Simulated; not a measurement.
**AlNH₄ (triplet): correlated methods under varied settings at distance Al1–H4 along a hydrogen transfer = 2.256 Å**

Aim: run AlNH₄ (triplet) at one geometry under a spread of methods and options, and see what each costs and gives.

Computed with an electronic-structure code, Gaussian basis. Level: the settings change from run to run.

5 further runs of the same task are left out: 3 that didn't finish, 2 set aside as unsound or not needed.

### Step 1. The geometry

The geometry derives from fragments relaxed apart (PBE0/def2-TZVP) and kept rigid, so it is no stationary point. A hydrogen atom is moved between rigid fragments.

6 atoms, charge 0, spin multiplicity 3.

Atoms are counted from 1 here; the program's logs count them from 0.

Bond lengths: Al1–H2 1.586 Å, Al1–H3 1.586 Å, H4–N5 1.152 Å, N5–H6 1.040 Å. Angles: H2–Al1–H3 120.0°, H4–N5–H6 105.0°.

### Step 2. BCCD on ROHF/6-31G*

Contents of in.yaml:

```yaml
crystal:
  periodic: [false, false, false]
  atoms:
    - {symbol: Al, position_ang: [-1.157632, 0.022483, 0.000000]}
    - {symbol: H, position_ang: [-1.950555, 1.395868, 0.000000]}
    - {symbol: H, position_ang: [-1.950556, -1.350901, 0.000000]}
    - {symbol: H, position_ang: [1.098368, 0.022483, 0.000000]}
    - {symbol: N, position_ang: [2.250368, 0.022483, 0.000000]}
    - {symbol: H, position_ang: [2.519450, -0.981743, 0.000000]}
basis:
  gaussian: {orbitals: "6-31G*"}
magnetization: {spin_polarized: false, initial_magnetization: 2}
correlation: {method: bccd, electrons: all}
scf: {omitted_lower_state_checks: [cluster_reference]}
```

Run with:

```console
$ dft run in.yaml --threads 1 --pin off --events-out ev --progress --plain --max-ram 2393MiB
```

The log of the run:

```text
Functional definition: HF
  name "HF"
  cite "Fock, Z. Phys. 61, 126 (1930) doi:10.1007/BF01340294"
  parent pbe
  exchange = exact_x
  correlation = 0
these checks for a lower state are left out or cut short: cluster_reference
429 factors; integrals over basis functions are off by at most 9.6e-4 eV
mean field evaluation 1: about -8122.4854 eV, gradient 1.6e1 eV
mean field evaluation 2: about -8122.5006 eV, gradient 1.6e1 eV
mean field evaluation 4: about -8123.6123 eV, gradient 2.4e0 eV
mean field evaluation 8: about -8123.6403 eV, gradient 1.7e-1 eV
mean field evaluation 16: about -8114.8236 eV, gradient 7.6e0 eV
mean field evaluation 32: about -8120.5154 eV, gradient 3.5e0 eV
mean field evaluation 64: about -8122.7581 eV, gradient 9.9e0 eV
mean field -8123.64088446 eV, -298.5382961025 hartree, gradient 5.9e-6 eV, S^2 2.000000; 4 other end points of the search recorded, 0 dependent functions left out
reference -8123.64088446 eV, -298.5382961025 hartree; 13, 11 occupied and 29, 31 virtual orbitals, 429 factors
second order -5.29376290 eV of doubles, -0.11286900 eV of singles
cycle   1  -6.06805698 eV  change   -6.6e-1 eV  update   6.5e-2
cycle   2  -6.34261210 eV  change   -2.7e-1 eV  update   2.9e-2
cycle   3  -6.36532274 eV  change   -2.3e-2 eV  update   1.1e-2
cycle   4  -6.35994362 eV  change    5.4e-3 eV  update   4.9e-3
cycle   5  -6.35952854 eV  change    4.2e-4 eV  update   2.1e-3
cycle   6  -6.35913070 eV  change    4.0e-4 eV  update   8.7e-4
cycle   7  -6.35900781 eV  change    1.2e-4 eV  update   3.7e-4
cycle   8  -6.35904780 eV  change   -4.0e-5 eV  update   1.6e-4
cycle   9  -6.35903860 eV  change    9.2e-6 eV  update   7.0e-5
cycle  10  -6.35900453 eV  change    3.4e-5 eV  update   3.0e-5
cycle  11  -6.35899987 eV  change    4.7e-6 eV  update   1.2e-5
Total energy: -8129.99988434 eV, -298.7719850376 hartree
Checks for a lower state left out: cluster_reference
```

Run time: 2.4 s. Hardware: 1 thread of Arm Neoverse V1, shared host.

From the report: correlation -6.3590 eV; largest double amplitude 0.04.

### Step 3. HF/cc-pVDZ

Edit in.yaml of step 2 so:

```diff
@@ -10,5 +10,7 @@
 basis:
-  gaussian: {orbitals: "6-31G*"}
+  gaussian: {orbitals: cc-pVDZ}
 magnetization: {spin_polarized: false, initial_magnetization: 2}
-correlation: {method: bccd, electrons: all}
-scf: {omitted_lower_state_checks: [cluster_reference]}
+hamiltonian: {xc: hf}
+accuracy: high
+scf: {lower_state_search: full}
+output: {orbitals: {seedname: orbitals}}
```

Launched as before.

The log of the run:

```text
Functional definition: HF
  name "HF"
  cite "Fock, Z. Phys. 61, 126 (1930) doi:10.1007/BF01340294"
  parent pbe
  exchange = exact_x
  correlation = 0
1107 factors; integrals over basis functions are off by at most 1.3e-8 eV
mean field evaluation 1: about -8123.1217 eV, gradient 1.6e1 eV
mean field evaluation 2: about -8123.1525 eV, gradient 1.6e1 eV
mean field evaluation 4: about -8124.3105 eV, gradient 2.4e0 eV
mean field evaluation 8: about -8124.3421 eV, gradient 2.3e-1 eV
mean field evaluation 16: about -8068.9403 eV, gradient 6.6e1 eV
mean field evaluation 32: about -8054.0705 eV, gradient 7.2e1 eV
mean field evaluation 64: about -8124.3431 eV, gradient 3.6e-3 eV
mean field evaluation 96: about -8124.3431 eV, gradient 2.3e-4 eV
mean field -8124.34307224 eV, -298.5641010272 hartree, gradient 7.9e-8 eV, S^2 2.000000; 5 other end points of the search recorded, 0 dependent functions left out
reference -8124.34307224 eV, -298.5641010272 hartree; 13, 11 occupied and 39, 41 virtual orbitals, 1107 factors
Total energy: -8124.34307224 eV, -298.5641010272 hartree
```

Wall time 1.7 s (1 thread of Arm Neoverse V1, shared host).

### Step 4. BCCD(T) on ROHF/cc-pVDZ

Edit in.yaml of step 3 so:

```diff
@@ -12,5 +12,5 @@
 magnetization: {spin_polarized: false, initial_magnetization: 2}
-hamiltonian: {xc: hf}
+hamiltonian: {pseudopotentials: {relativity: scalar}}
+correlation: {method: bccd_t, electrons: outside_noble_gas}
 accuracy: high
-scf: {lower_state_search: full}
-output: {orbitals: {seedname: orbitals}}
+scf: {omitted_lower_state_checks: [cluster_reference]}
```

Same command.

The log of the run, shortened:

```text
Functional definition: HF
  name "HF"
  cite "Fock, Z. Phys. 61, 126 (1930) doi:10.1007/BF01340294"
  parent pbe
[...]
1107 factors; integrals over basis functions are off by at most 9.0e-9 eV
[...]
mean field -8135.83186224 eV, -298.9863062724 hartree, gradient 7.9e-8 eV, S^2 2.000000; 4 other end points of the search recorded, 0 dependent functions left out
6 core orbitals not correlated: weight in the atoms' cores, before any rotation towards them, 1.000 or more for the frozen orbitals, at most 0.000 for the correlated occupied ones
reference -8135.83186224 eV, -298.9863062724 hartree; 7, 5 occupied and 39, 41 virtual orbitals, 1107 factors
second order -5.72066232 eV of doubles, -0.11112387 eV of singles
cycle   1  -6.60398435 eV  change   -7.7e-1 eV  update   6.6e-2
[...]
cycle  25  -6.90236201 eV  change  -3.2e-10 eV  update  5.0e-10
perturbative correction -0.13178472 eV, -0.0048429990 hartree
Total energy: -8142.86600896 eV, -299.2448063965 hartree
Relativity: scalar
Checks for a lower state left out: cluster_reference
```

It took 6 s on 1 thread of Arm Neoverse V1, shared host; peak memory 0.27 GiB.

From the report: correlation -7.0341 eV; largest double amplitude 0.04.

### Step 5. CCSD(T)/6-31G

Edit in.yaml of step 4 so:

```diff
@@ -10,7 +10,5 @@
 basis:
-  gaussian: {orbitals: cc-pVDZ}
-magnetization: {spin_polarized: false, initial_magnetization: 2}
-hamiltonian: {pseudopotentials: {relativity: scalar}}
-correlation: {method: bccd_t, electrons: outside_noble_gas}
-accuracy: high
-scf: {omitted_lower_state_checks: [cluster_reference]}
+  gaussian: {orbitals: 6-31G}
+magnetization: {spin_polarized: true, initial_magnetization: 2}
+hamiltonian: {xc: {name: B3LYP}}
+correlation: {method: ccsd_t, electrons: all}
```

The command is unchanged.

The log of the run, shortened:

```text
Functional definition: B3LYP
  name "B3LYP"
  cite "Stephens, Devlin, Chabalowski & Frisch, J. Phys. Chem. 98, 11623 (1994) doi:10.1021/j100096a001"
  cite "Becke, Phys. Rev. A 38, 3098 (1988) doi:10.1103/PhysRevA.38.3098"
  cite "Lee, Yang & Parr, Phys. Rev. B 37, 785 (1988) doi:10.1103/PhysRevB.37.785"
  cite "Vosko, Wilk & Nusair, Can. J. Phys. 58, 1200 (1980) doi:10.1139/p80-159"
[...]
398 factors; integrals over basis functions are off by at most 3.0e-4 eV
[...]
mean field -8147.09028078 eV, -299.4000455224 hartree, gradient 2.2e-6 eV, S^2 2.006313; 0 other end points of the search recorded, 0 dependent functions left out
reference -8122.34015426 eV, -298.4904951491 hartree; 13, 11 occupied and 17, 19 virtual orbitals, 398 factors
second order -3.65660234 eV of doubles, -0.24871488 eV of singles
cycle   1  -4.29504345 eV  change   -3.9e-1 eV  update   5.8e-2
[...]
cycle  10  -4.55662329 eV  change    1.6e-5 eV  update   2.3e-5
perturbative correction -0.06573417 eV, -0.0024156861 hartree
Total energy: -8126.96251172 eV, -298.6603636527 hartree
```

Wall time 2.5 s (1 thread of Arm Neoverse V1, shared host).

From the report: ⟨S²⟩ of the determinant 2.006 (pure triplet: 2.00); correlation -4.6224 eV; T1 0.013; largest double amplitude 0.04. The orbitals are Kohn-Sham ones, so correlation energy and T1 don't compare with those on Hartree-Fock orbitals.

### Step 6. CASCI(4,6)/6-31G

Edit in.yaml of step 5 so:

```diff
@@ -11,4 +11,4 @@
   gaussian: {orbitals: 6-31G}
-magnetization: {spin_polarized: true, initial_magnetization: 2}
-hamiltonian: {xc: {name: B3LYP}}
-correlation: {method: ccsd_t, electrons: all}
+magnetization: {spin_polarized: false, initial_magnetization: 2}
+correlation: {active_space: {window: {electrons: 4, orbitals: 6}, fixed_orbitals: true, states: [{multiplicity: 3, weights: [1, 0.5]}], root: 1}}
+output: {forces: true}
```

The command is unchanged.

The log of the run, shortened:

```text
Functional definition: HF
  name "HF"
  cite "Fock, Z. Phys. 61, 126 (1930) doi:10.1007/BF01340294"
  parent pbe
[...]
666 factors; integrals over basis functions are off by at most 5.9e-8 eV
[...]
mean field -8122.52243076 eV, -298.4971936869 hartree, gradient 8.4e-6 eV, S^2 2.000000; 4 other end points of the search recorded, 0 dependent functions left out
reference -8122.52243076 eV, -298.4971936869 hartree; 13, 11 occupied and 17, 19 virtual orbitals, 666 factors
state -8122.57495454 eV, -298.4991239002 hartree
state -8120.18329999 eV, -298.4112322168 hartree
[...]
Total energy: -8120.18329999 eV, -298.4112322168 hartree
Atom 0 at    -1.157632     0.022483     0.000000 Å, force    -2.106154     0.049012    -0.000000 eV/Å
Atom 1 at    -1.950555     1.395868     0.000000 Å, force     0.866112     0.676925     0.000000 eV/Å
Atom 2 at    -1.950556    -1.350901     0.000000 Å, force     0.893735    -0.701804     0.000000 eV/Å
Atom 3 at     1.098368     0.022483     0.000000 Å, force     3.773416    -0.140390     0.000000 eV/Å
Atom 4 at     2.250368     0.022483     0.000000 Å, force    -3.066854    -0.718533     0.000000 eV/Å
Atom 5 at     2.519450    -0.981743     0.000000 Å, force    -0.360255     0.834791    -0.000000 eV/Å
Dipole moment:     0.462615    -0.405983    -0.000000 e Å
```

Run time: 0.93 s. Hardware: 1 thread of Arm Neoverse V1, shared host.

From the report: 112 determinants; active occupations (of the averaged states) 1.99, 1.00, 0.67, 0.33, 0.00, 0.00.

### Step 7. CISDT/STO-3G

Edit in.yaml of step 6 so:

```diff
@@ -10,5 +10,4 @@
 basis:
-  gaussian: {orbitals: 6-31G}
+  gaussian: {orbitals: STO-3G}
 magnetization: {spin_polarized: false, initial_magnetization: 2}
-correlation: {active_space: {window: {electrons: 4, orbitals: 6}, fixed_orbitals: true, states: [{multiplicity: 3, weights: [1, 0.5]}], root: 1}}
-output: {forces: true}
+correlation: {active_space: {ras: {orbitals: [5, 2, 5], electrons: 12, max_holes: 3, max_particles: 3}, fixed_orbitals: true}}
```

The command is unchanged.

The log of the run:

```text
Functional definition: HF
  name "HF"
  cite "Fock, Z. Phys. 61, 126 (1930) doi:10.1007/BF01340294"
  parent pbe
  exchange = exact_x
  correlation = 0
203 factors; integrals over basis functions are off by at most 7.6e-5 eV
mean field evaluation 1: about -8023.4971 eV, gradient 1.3e1 eV
mean field evaluation 2: about -8023.5286 eV, gradient 1.3e1 eV
mean field evaluation 4: about -8024.7193 eV, gradient 9.2e-1 eV
mean field evaluation 8: about -8024.7320 eV, gradient 1.2e-4 eV
mean field -8024.73202848 eV, -294.9034626879 hartree, gradient 9.1e-7 eV, S^2 2.000000; 0 other end points of the search recorded, 0 dependent functions left out
reference -8024.73202848 eV, -294.9034626879 hartree; 13, 11 occupied and 5, 7 virtual orbitals, 203 factors
state -8027.27045046 eV, -294.9967479751 hartree
Total energy: -8027.27045046 eV, -294.9967479751 hartree
```

Wall time 0.72 s (1 thread of Arm Neoverse V1, shared host).

From the report: 25,040 determinants.

### Step 8. BCCD(T)/cc-pVDZ

Edit in.yaml of step 7 so:

```diff
@@ -10,4 +10,5 @@
 basis:
-  gaussian: {orbitals: STO-3G}
+  gaussian: {orbitals: cc-pVDZ}
 magnetization: {spin_polarized: false, initial_magnetization: 2}
-correlation: {active_space: {ras: {orbitals: [5, 2, 5], electrons: 12, max_holes: 3, max_particles: 3}, fixed_orbitals: true}}
+hamiltonian: {xc: {name: PBE}}
+correlation: {method: bccd_t, electrons: outside_noble_gas}
```

Same command.

The log of the run, shortened:

```text
Functional definition: PBE
  name "PBE"
  cite "Perdew, Burke & Ernzerhof, Phys. Rev. Lett. 77, 3865 (1996) doi:10.1103/PhysRevLett.77.3865"
  parent pbe
[...]
491 factors; integrals over basis functions are off by at most 1.4e-3 eV
[...]
mean field -8141.82524429 eV, -299.2065590004 hartree, gradient 1.1e-6 eV, S^2 2.000000; 0 other end points of the search recorded, 0 dependent functions left out
6 core orbitals not correlated: weight in the atoms' cores, before any rotation towards them, 1.000 or more for the frozen orbitals, at most 0.000 for the correlated occupied ones
reference -8123.81695035 eV, -298.5447664045 hartree; 7, 5 occupied and 39, 41 virtual orbitals, 491 factors
second order -6.02236180 eV of doubles, -0.42598522 eV of singles
cycle   1  -7.07028241 eV  change   -6.2e-1 eV  update   6.3e-2
[...]
cycle  11  -7.33973609 eV  change    8.0e-7 eV  update   1.0e-5
perturbative correction -0.13171447 eV, -0.0048404177 hartree
Total energy: -8131.28840091 eV, -298.8193371483 hartree
```

Wall time 4 s (1 thread of Arm Neoverse V1, shared host).

From the report: correlation -7.4715 eV; largest double amplitude 0.04.

### Step 9. CISD/def2-mTZVP

Edit in.yaml of step 8 so:

```diff
@@ -10,5 +10,4 @@
 basis:
-  gaussian: {orbitals: cc-pVDZ}
+  gaussian: {orbitals: def2-mTZVP, point_charges: [{charge: -1.00, position_ang: [5.480, -0.952, 0.929]}]}
 magnetization: {spin_polarized: false, initial_magnetization: 2}
-hamiltonian: {xc: {name: PBE}}
-correlation: {method: bccd_t, electrons: outside_noble_gas}
+correlation: {active_space: {ras: {orbitals: [5, 2, 40], electrons: 12, max_holes: 2, max_particles: 2}, fixed_orbitals: true}}
```

Launched as before.

The log of the run:

```text
Functional definition: HF
  name "HF"
  cite "Fock, Z. Phys. 61, 126 (1930) doi:10.1007/BF01340294"
  parent pbe
  exchange = exact_x
  correlation = 0
493 factors; integrals over basis functions are off by at most 1.2e-3 eV
mean field evaluation 1: about -8123.2419 eV, gradient 1.7e1 eV
mean field evaluation 2: about -8123.2981 eV, gradient 1.7e1 eV
mean field evaluation 4: about -8124.5419 eV, gradient 2.8e0 eV
mean field evaluation 8: about -8124.5829 eV, gradient 2.3e-1 eV
mean field evaluation 16: about -8118.0662 eV, gradient 2.2e1 eV
mean field evaluation 32: about -8120.0294 eV, gradient 6.2e0 eV
mean field -8124.58407710 eV, -298.5729577927 hartree, gradient 3.0e-6 eV, S^2 2.000000; 3 other end points of the search recorded, 0 dependent functions left out
reference -8124.58407710 eV, -298.5729577927 hartree; 13, 11 occupied and 40, 42 virtual orbitals, 493 factors
state -8130.39224538 eV, -298.7864040397 hartree
Total energy: -8130.39224538 eV, -298.7864040397 hartree
```

Wall time 6.5 s (1 thread of Arm Neoverse V1, shared host).

From the report: 350,409 determinants.

### Step 10. All runs side by side

Where basis and cores are those of an earlier UCCSDT(Q)/cc-pVDZ run (-8131.4094 eV), and the state is the same kind, the miss against it is given.

```
                                          level         correlated  functions  energy (eV)  from UCCSDT(Q) (meV)    time
                            BCCD on ROHF/6-31G*                all         42   -8129.9999                         2.4 s
                                     HF/cc-pVDZ                            52   -8124.3431                7066.3   1.7 s
       BCCD(T) on ROHF/cc-pVDZ (relativity set)  outside noble gas         52   -8142.8660                           6 s
              CCSD(T)/6-31G (on B3LYP orbitals)                all         30   -8126.9625                         2.5 s
CASCI(4,6)/6-31G (excited root 1 of an average)                            30   -8120.1833                        0.93 s
                                   CISDT/STO-3G  outside noble gas         18   -8027.2705                        0.72 s
              BCCD(T)/cc-pVDZ (on PBE orbitals)  outside noble gas         52   -8131.2884                 121.0     4 s
        CISD/def2-mTZVP (beside a point charge)  outside noble gas         53   -8130.3922                         6.5 s
```

### Step 11. Results

```
quantity                                           value
    runs                                               8
quickest                            CISDT/STO-3G, 0.72 s
 slowest  CISD/def2-mTZVP (beside a point charge), 6.5 s
```

Total energies in different bases, with other cores or another treatment of relativity can't be set against each other. CISD/def2-mTZVP (beside a point charge) took 9 times as long as CISDT/STO-3G; the jobs differ in more than the method. Hartree-Fock, CASSCF and CASCI lack dynamic correlation by design. Cores frozen from Kohn-Sham orbitals shift the total energy.
